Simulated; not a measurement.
Results of HSE06 form with 35 % exact exchange (plane waves, PAW) for 1T (CdI2-type) HfS₂.

Run with plane-wave cutoff 460 eV, 9×9×4 k mesh (along the axes of the cell as run), Fermi–Dirac smearing 0.01 eV, scalar-relativistic PAW data made under PBE.

Cell (relaxed with PBE-D3(BJ)):

```cif
data_HfS2
_chemical_formula_sum 'Hf1 S2'
_space_group_name_H-M_alt 'P 1'
_space_group_IT_number 1
_cell_length_a 3.60581
_cell_length_b 3.60581
_cell_length_c 5.76990
_cell_angle_alpha 90.000
_cell_angle_beta 90.000
_cell_angle_gamma 120.000
loop_
_space_group_symop_operation_xyz
  'x, y, z'
loop_
_atom_site_label
_atom_site_type_symbol
_atom_site_fract_x
_atom_site_fract_y
_atom_site_fract_z
_atom_site_occupancy
Hf1 Hf 0.00000 0.00000 0.00000 1
S1 S 0.66667 0.33333 0.74759 1
S2 S 0.33333 0.66667 0.25241 1
```

Question: Give the computed band gap, smallest direct gap on the k points sampled and Γ–Γ gap.

Answer: 
* **band gap**: 2.01 eV
* **smallest direct gap on the k points sampled**: 3.12 eV
* **Γ–Γ gap**: 3.19 eV

Measured, for comparison: band gap 1.8 eV (temperature not stated, no zero-point or thermal correction, fundamental, indirect, our sources range from 1.80 to 1.96; as tabulated in Rybak et al. (2022), arXiv:2210.12074).

Note: cell and atoms aren't relaxed at this level (pressure 1.5 GPa); the layer spacing is that of PBE-D3(BJ), which includes dispersion.

Spin–orbit coupling is not included.

The computed numbers hold no vibrational or temperature effects.

It cost around 7 core-minutes (rough) of CPU time.
